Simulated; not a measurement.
# PH3+ (doublet): B97M-V, PBE0, B3LYP over a scan of the scale of all distances, 6-31G, part 3 of 3

Gaussian basis; 6-31G, all electrons in the functionals. Earlier steps stand in the parts before.

## 21. B3LYP, 1.279

File in.yaml:

```yaml
crystal:
  periodic: [false, false, false]
  atoms:
    - {symbol: P, position_ang: [0.000102, -0.000057, -0.042132]}
    - {symbol: H, position_ang: [1.731833, 0.018553, 0.435723]}
    - {symbol: H, position_ang: [-0.883033, 1.492318, 0.427413]}
    - {symbol: H, position_ang: [-0.851923, -1.509113, 0.431563]}
basis:
  gaussian: {orbitals: 6-31G}
total_charge: 1
magnetization: {spin_polarized: true, initial_magnetization: 1}
hamiltonian: {xc: {name: B3LYP}}
```

Run with:

```console
> dft run in.yaml --threads 1 --pin off --events-out ev --progress --plain --max-ram 2393MiB
```

What it wrote (excerpt; [...] marks lines left out):

```text
Functional definition: B3LYP
  name "B3LYP"
  cite "Stephens, Devlin, Chabalowski & Frisch, J. Phys. Chem. 98, 11623 (1994) doi:10.1021/j100096a001"
  cite "Becke, Phys. Rev. A 38, 3098 (1988) doi:10.1103/PhysRevA.38.3098"
  cite "Lee, Yang & Parr, Phys. Rev. B 37, 785 (1988) doi:10.1103/PhysRevB.37.785"
  cite "Vosko, Wilk & Nusair, Can. J. Phys. 58, 1200 (1980) doi:10.1139/p80-159"
[...]
236 factors; integrals over basis functions are off by at most 2.9e-4 eV
[...]
mean field -9324.19664215 eV, -342.6579064316 hartree, gradient 6.8e-6 eV, S^2 0.750796; 0 other end points of the search recorded, 0 dependent functions left out
reference -9324.19681969 eV, -342.6579129559 hartree; 9, 8 occupied and 10, 11 virtual orbitals, 236 factors
Total energy: -9324.19681969 eV, -342.6579129559 hartree
```

Run time: 0.57 s. Hardware: 1 thread of Arm Neoverse V1, shared host.

From the report: ⟨S²⟩ of the determinant 0.751 (pure doublet: 0.75).

From 1.000: +2.449 eV.

## 22. B3LYP, 1.523

File in.yaml:

```yaml
crystal:
  periodic: [false, false, false]
  atoms:
    - {symbol: P, position_ang: [0.000121, -0.000068, -0.050169]}
    - {symbol: H, position_ang: [2.062221, 0.022093, 0.518848]}
    - {symbol: H, position_ang: [-1.051493, 1.777014, 0.508953]}
    - {symbol: H, position_ang: [-1.014448, -1.797013, 0.513894]}
basis:
  gaussian: {orbitals: 6-31G}
total_charge: 1
magnetization: {spin_polarized: true, initial_magnetization: 1}
hamiltonian: {xc: {name: B3LYP}}
```

The command is unchanged.

What it wrote (excerpt; [...] marks lines left out):

```text
Functional definition: B3LYP
  name "B3LYP"
  cite "Stephens, Devlin, Chabalowski & Frisch, J. Phys. Chem. 98, 11623 (1994) doi:10.1021/j100096a001"
  cite "Becke, Phys. Rev. A 38, 3098 (1988) doi:10.1103/PhysRevA.38.3098"
  cite "Lee, Yang & Parr, Phys. Rev. B 37, 785 (1988) doi:10.1103/PhysRevB.37.785"
  cite "Vosko, Wilk & Nusair, Can. J. Phys. 58, 1200 (1980) doi:10.1139/p80-159"
[...]
236 factors; integrals over basis functions are off by at most 2.0e-4 eV
[...]
mean field -9321.05100981 eV, -342.5423065753 hartree, gradient 2.0e-5 eV, S^2 0.760309; 6 other end points of the search recorded, 0 dependent functions left out
reference -9321.05120153 eV, -342.5423136208 hartree; 9, 8 occupied and 10, 11 virtual orbitals, 236 factors
Total energy: -9321.05120153 eV, -342.5423136208 hartree
```

Wall time 1.1 s (1 thread of Arm Neoverse V1, shared host).

From the report: ⟨S²⟩ of the determinant 0.760 (pure doublet: 0.75).

From 1.000: +5.594 eV.

## 23. B3LYP, 1.782

File in.yaml:

```yaml
crystal:
  periodic: [false, false, false]
  atoms:
    - {symbol: P, position_ang: [0.000142, -0.000080, -0.058701]}
    - {symbol: H, position_ang: [2.412921, 0.025850, 0.607083]}
    - {symbol: H, position_ang: [-1.230309, 2.079211, 0.595505]}
    - {symbol: H, position_ang: [-1.186964, -2.102611, 0.601287]}
basis:
  gaussian: {orbitals: 6-31G}
total_charge: 1
magnetization: {spin_polarized: true, initial_magnetization: 1}
hamiltonian: {xc: {name: B3LYP}}
```

Launched as before.

What it wrote (excerpt; [...] marks lines left out):

```text
Functional definition: B3LYP
  name "B3LYP"
  cite "Stephens, Devlin, Chabalowski & Frisch, J. Phys. Chem. 98, 11623 (1994) doi:10.1021/j100096a001"
  cite "Becke, Phys. Rev. A 38, 3098 (1988) doi:10.1103/PhysRevA.38.3098"
  cite "Lee, Yang & Parr, Phys. Rev. B 37, 785 (1988) doi:10.1103/PhysRevB.37.785"
  cite "Vosko, Wilk & Nusair, Can. J. Phys. 58, 1200 (1980) doi:10.1139/p80-159"
[...]
236 factors; integrals over basis functions are off by at most 1.6e-4 eV
[...]
mean field -9318.74973912 eV, -342.4577364373 hartree, gradient 2.3e-5 eV, S^2 1.793586; 9 other end points of the search recorded, 0 dependent functions left out
reference -9318.74995313 eV, -342.4577443019 hartree; 9, 8 occupied and 10, 11 virtual orbitals, 236 factors
Total energy: -9318.74995313 eV, -342.4577443019 hartree
```

It took 2.3 s on 1 thread of Arm Neoverse V1, shared host.

From the report: ⟨S²⟩ of the determinant 1.794 (pure doublet: 0.75). The determinant is far from a pure spin state, so its energy mixes those of several spin states (harmless only where they are near-degenerate, as at dissociation).

From 1.000: +7.895 eV.

## 24. B3LYP, 1.989

File in.yaml:

```yaml
crystal:
  periodic: [false, false, false]
  atoms:
    - {symbol: P, position_ang: [0.000158, -0.000089, -0.065520]}
    - {symbol: H, position_ang: [2.693210, 0.028852, 0.677603]}
    - {symbol: H, position_ang: [-1.373224, 2.320735, 0.664680]}
    - {symbol: H, position_ang: [-1.324844, -2.346854, 0.671133]}
basis:
  gaussian: {orbitals: 6-31G}
total_charge: 1
magnetization: {spin_polarized: true, initial_magnetization: 1}
hamiltonian: {xc: {name: B3LYP}}
```

Launched as before.

What it wrote (excerpt; [...] marks lines left out):

```text
Functional definition: B3LYP
  name "B3LYP"
  cite "Stephens, Devlin, Chabalowski & Frisch, J. Phys. Chem. 98, 11623 (1994) doi:10.1021/j100096a001"
  cite "Becke, Phys. Rev. A 38, 3098 (1988) doi:10.1103/PhysRevA.38.3098"
  cite "Lee, Yang & Parr, Phys. Rev. B 37, 785 (1988) doi:10.1103/PhysRevB.37.785"
  cite "Vosko, Wilk & Nusair, Can. J. Phys. 58, 1200 (1980) doi:10.1139/p80-159"
[...]
236 factors; integrals over basis functions are off by at most 2.1e-4 eV
[...]
mean field -9317.95183428 eV, -342.4284139752 hartree, gradient 7.8e-6 eV, S^2 2.271383; 15 other end points of the search recorded, 0 dependent functions left out
reference -9317.95206853 eV, -342.4284225836 hartree; 9, 8 occupied and 10, 11 virtual orbitals, 236 factors
Total energy: -9317.95206853 eV, -342.4284225836 hartree
```

Wall time 4.2 s (1 thread of Arm Neoverse V1, shared host).

From the report: ⟨S²⟩ of the determinant 2.271 (pure doublet: 0.75). The determinant is far from a pure spin state, so its energy mixes those of several spin states (harmless only where they are near-degenerate, as at dissociation).

From 1.000: +8.693 eV.

## 25. B3LYP, 2.396

File in.yaml:

```yaml
crystal:
  periodic: [false, false, false]
  atoms:
    - {symbol: P, position_ang: [0.000190, -0.000107, -0.078927]}
    - {symbol: H, position_ang: [3.244309, 0.034756, 0.816257]}
    - {symbol: H, position_ang: [-1.654220, 2.795617, 0.800690]}
    - {symbol: H, position_ang: [-1.595940, -2.827080, 0.808464]}
basis:
  gaussian: {orbitals: 6-31G}
total_charge: 1
magnetization: {spin_polarized: true, initial_magnetization: 1}
hamiltonian: {xc: {name: B3LYP}}
```

The command is unchanged.

What it wrote (excerpt; [...] marks lines left out):

```text
Functional definition: B3LYP
  name "B3LYP"
  cite "Stephens, Devlin, Chabalowski & Frisch, J. Phys. Chem. 98, 11623 (1994) doi:10.1021/j100096a001"
  cite "Becke, Phys. Rev. A 38, 3098 (1988) doi:10.1103/PhysRevA.38.3098"
  cite "Lee, Yang & Parr, Phys. Rev. B 37, 785 (1988) doi:10.1103/PhysRevB.37.785"
  cite "Vosko, Wilk & Nusair, Can. J. Phys. 58, 1200 (1980) doi:10.1139/p80-159"
[...]
239 factors; integrals over basis functions are off by at most 2.1e-4 eV
[...]
mean field -9317.23313816 eV, -342.4020023798 hartree, gradient 1.1e-5 eV, S^2 2.586635; 14 other end points of the search recorded, 0 dependent functions left out
reference -9317.23341530 eV, -342.4020125647 hartree; 9, 8 occupied and 10, 11 virtual orbitals, 239 factors
Total energy: -9317.23341530 eV, -342.4020125647 hartree
```

Wall time 7.5 s (1 thread of Arm Neoverse V1, shared host).

From the report: ⟨S²⟩ of the determinant 2.587 (pure doublet: 0.75). The determinant is far from a pure spin state, so its energy mixes those of several spin states (harmless only where they are near-degenerate, as at dissociation).

From 1.000: +9.412 eV.

## 26. The comparison

The yardstick is full CI for this spin, exact in this basis with these frozen cores. It comes from earlier runs at the same points. Energies in eV, counted from 1.000; blanks weren't run or aren't comparable.

```
 level  0.886  1.000  1.125  1.279  1.523  1.782  1.989  2.396
   FCI  1.383  0.000  0.562  2.298  5.079  7.017  7.849  8.466
B97M-V  1.300  0.000  0.618  2.452  5.578  8.039  8.837  9.437
  PBE0  1.324  0.000  0.655  2.575  5.884  8.096  8.807  9.469
 B3LYP  1.328  0.000  0.612  2.449  5.594  7.895  8.693  9.412
```

Largest miss and mean time a point (FCI took 2.5 s a point; shared hosts):

```
 level  largest miss (eV)  where  time a point
B97M-V             +1.022  1.782         8.1 s
  PBE0             +1.078  1.782         2.3 s
 B3LYP             +0.946  2.396         2.2 s
```

## 27. Summary of results

This closing draws on all 3 parts.

| quantity | value |
| --- | --- |
| span of the FCI curve | 8.466 eV |
| largest miss, B97M-V | +1.022 eV (1.782) |
| largest miss, PBE0 | +1.078 eV (1.782) |
| largest miss, B3LYP | +0.946 eV (2.396) |

In words: Of the functionals, B3LYP keep the smallest largest miss at the points compared (at most 0.946 eV) and PBE0 strays most (1.078 eV, at 1.782). B97M-V, PBE0, B3LYP clearly break the spin symmetry at some points (⟨S²⟩ up to 1.88 above the pure value), so energy there is bought with a mixed spin. Functionals and the yardstick converge differently with the basis, so part of each miss in 6-31G is the basis.
